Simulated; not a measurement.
According to plane-wave PAW PBEsol, Rb in the bcc (W type) structure (Im-3m) relaxes to a = 5.573 Å.

Electronic character: metallic (no gap).

The bulk modulus is 2.9 GPa. The relaxed-ion elastic constants in GPa are C11 = 3.2, C12 = 2.7, C44 = 2.1. The elastic constants imply a Debye temperature near 57.2 K.

Measured, for comparison: a (Å) 5.576 [static lattice; 0 K; as given in Gábor I. Csonka, John P. Perdew, Adrienn Ruzsinszky et al., Physical Review B (2009), arXiv:0903.4037] against 5.573; B₀ (GPa) 2.9 [static lattice; 0 K; sources disagree; as given in H. Levämäki, M. P. J. Punkkinen, K. Kokko et al., Physical Review B (2014), arXiv:1402.3671] against 2.9; C11 (GPa) 3.4 [temperature not stated; as given in arXiv:1601.06701] against 3.2. The calculation is for a static lattice.

The PBEsol relaxation kept the symmetry of its start. As this level gives no gap, shear constants depend on the k-mesh and smearing (Fermi–Dirac, 0.1 eV here). Scalar-relativistic: spin–orbit coupling is off unless named, which matters more the heavier the elements.

Potentials: the earlier of the program's two PAW sets. The files were generated under PBE; for other functionals the program regenerates the frozen cores, and for LDA and PBEsol the local potential too.
